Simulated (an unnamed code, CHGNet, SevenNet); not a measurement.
Ladder of methods for the equilibrium lattice constant a of 1T (CdI2-type) TiSe2

Reference value: 3.536 Å (measured, temperature not stated, not corrected to a static lattice; as tabulated in Björkman (2014), arXiv:1406.2436).

What do CHGNet 0.3.0, SevenNet-0, SevenNet-l3i5, LDA, PBE, PBEsol, PBE-D3(BJ), PBE-D4, rVV10, HSE06, PBE0 give, and how far is each from the reference?


```json
[
 {"level (code)": "CHGNet 0.3.0 (CHGNet)", "value (Å)": "3.538", "difference (%)": "+0.06"},
 {"level (code)": "SevenNet-0 (SevenNet)", "value (Å)": "3.541", "difference (%)": "+0.14"},
 {"level (code)": "SevenNet-l3i5 (SevenNet)", "value (Å)": "3.547", "difference (%)": "+0.31"},
 {"level (code)": "LDA (unnamed code)", "value (Å)": "3.438", "difference (%)": "-2.77"},
 {"level (code)": "PBE (unnamed code)", "value (Å)": "3.539", "difference (%)": "+0.08"},
 {"level (code)": "PBEsol (unnamed code)", "value (Å)": "3.472", "difference (%)": "-1.81"},
 {"level (code)": "PBE-D3(BJ) (unnamed code)", "value (Å)": "3.482", "difference (%)": "-1.53"},
 {"level (code)": "PBE-D4 (unnamed code)", "value (Å)": "3.500", "difference (%)": "-1.02"},
 {"level (code)": "rVV10 (unnamed code)", "value (Å)": "3.581", "difference (%)": "+1.27"},
 {"level (code)": "HSE06 (unnamed code)", "value (Å)": "3.547", "difference (%)": "+0.31"},
 {"level (code)": "PBE0 (unnamed code)", "value (Å)": "3.554", "difference (%)": "+0.51"}
]
```

The reference's temperature isn't stated, so close values are not ranked against it. Off by more than 1.25 % (a bound picked here): LDA (-2.77 %), PBEsol (-1.81 %), PBE-D3(BJ) (-1.53 %), rVV10 (+1.27 %).

The reference has no zero-point or thermal correction, while the calculations are for a static lattice, so the differences are not the levels' errors alone. A static lattice is as a rule a little smaller than the measured one.  LDA, PBE, PBEsol, HSE06, PBE0: the cell comes from a level without a dispersion term, which matters for the spacing of layers. The machine-learned potentials were trained on PBE and PBE+U data, also without one. The close values of a from PBE, HSE06, PBE0 and these potentials belong to cells with widely spaced layers: c relaxes to 6.73 Å with PBE, 6.68 Å with HSE06, 6.67 Å with PBE0, 7.28 Å with CHGNet 0.3.0, 6.78 Å with SevenNet-0 and 6.55 Å with SevenNet-l3i5, against 5.86 Å with PBE-D3(BJ), 5.95 Å with PBE-D4 and 6.06 Å with rVV10. A close a alone thus doesn't show that the whole cell is right. Cutoffs and k meshes differ between the levels. The unnamed code's density-functional and Hartree–Fock values are scalar-relativistic unless marked +SOC, with PAW data made under PBE.

Machine-learned potentials (CHGNet 0.3.0, SevenNet-0, SevenNet-l3i5) are trained on DFT data, which may include these solids.

Differences are worked out from the printed values.

The unnamed code is an electronic-structure program.
